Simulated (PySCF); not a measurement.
**HCl (hydrogen chloride): PBE/def2-TZVPPD**

Aim: the vertical electron affinity of HCl (hydrogen chloride) at PBE/def2-TZVPPD, from 2 runs. The job is set up through a Python script.

The results are computed with PySCF 2.14.0.

4 further runs of the same task are left out: 4 set aside as unsound or not needed. Runs told in other sessions of the task aren't counted.

**What was measured.**

NIST CCCBDB; in doubt, as an older value, an estimate or one at odds with other calculations quotes, for the gas: dipole moment 1.08 D.

How close the calculation comes is told below.

### 1 Starting point

HCl has 2 atoms, charge 0, and is taken as a singlet. As SMILES, `Cl`. Geometry: relaxed at PBE0-D4/def2-TZVP.

Bond lengths: Cl1–H2 1.279 Å.

### 2 A single-point energy at PBE/def2-TZVPPD

run.py reads:

```python
from pyscf import gto, dft

mol = gto.M(
    atom='Cl 0.546000 -0.178500 0.280800; H -0.546000 0.178500 -0.280800',
    max_memory=1860,
    verbose=3,
    basis='def2-tzvppd',
)

calc0 = dft.RKS(mol)
calc0.xc = 'pbe'
calc0.grids.level = 5
calc0.conv_tol = 1e-10
calc0.kernel()
if not calc0.converged:
    calc0 = calc0.newton().run(calc0.mo_coeff, calc0.mo_occ)

energy = calc0.e_tot
print('E = %.10f Eh' % energy)
```

On the command line:

```console
OMP_NUM_THREADS=1 python run.py
```

Log:

```text
converged SCF energy = -460.629080248941
E = -460.6290802489 Eh
```

Wall time 2.8 s (1 thread of Arm Neoverse V1, shared host); peak memory 0.31 GiB.

### 3 The doublet anion, same level

calc.py reads:

```python
from pyscf import gto, dft

mol = gto.Mole()
mol.atom = 'Cl 0.546000 -0.178500 0.280800; H -0.546000 0.178500 -0.280800'
mol.verbose = 3
mol.basis = 'def2-tzvppd'
mol.charge = -1
mol.spin = 1
mol.max_memory = 1860
mol.build()

mf = dft.UKS(mol)
mf.xc = 'pbe'
mf.grids.level = 5
mf.conv_tol = 1e-10
mf.kernel()
if not mf.converged:
    mf = mf.newton().run(mf.mo_coeff, mf.mo_occ)

e_tot = mf.e_tot
print('E = %.10f Eh' % e_tot)
```

On the command line:

```console
OMP_NUM_THREADS=1 python calc.py
```

Log:

```text
WARN: HOMO -0.0396283685580627 >= LUMO -0.0396283685580698

converged SCF energy = -460.583220294509  <S^2> = 0.75028421  2S+1 = 2.0002842
E = -460.5832202945 Eh
```

Wall time 6 s (1 thread of Arm Neoverse V1, shared host); peak memory 0.32 GiB.

### 4 Results

Level: PBE/def2-TZVPPD.

| quantity | value |
| --- | --- |
| singlet HCl: total energy | -460.62908 Eh |
| singlet HCl: dipole moment | 1.07 D |
| singlet HCl: HOMO energy | -8.04 eV |
| singlet HCl: LUMO energy | -0.98 eV |
| singlet HCl: HOMO–LUMO gap | 7.06 eV |
| doublet anion: total energy | -460.58322 Eh |
| doublet anion: HOMO energy (highest over α and β) | 3.39 eV |
| doublet anion: LUMO energy (lowest over α and β) | 4.07 eV |
| doublet anion: ⟨S²⟩ | 0.750 |
| vertical electron affinity (to the doublet anion) | -1.248 eV |

**Reading.** The anion lies 1.25 eV (120 kJ/mol) above the neutral: the electron isn't bound at this level, and such a value depends on the basis. At PBE/def2-TZVPPD: Experiment gives 1.08 D for the dipole moment (NIST CCCBDB; in doubt, as an older value, an estimate or one at odds with other calculations), so the computed value is within 0.01 D. The HOMO (doublet anion) lies at positive energy, 3.39 eV, from the functional's self-interaction, a short basis or an electron that isn't bound; only total energies against the neutral tell.
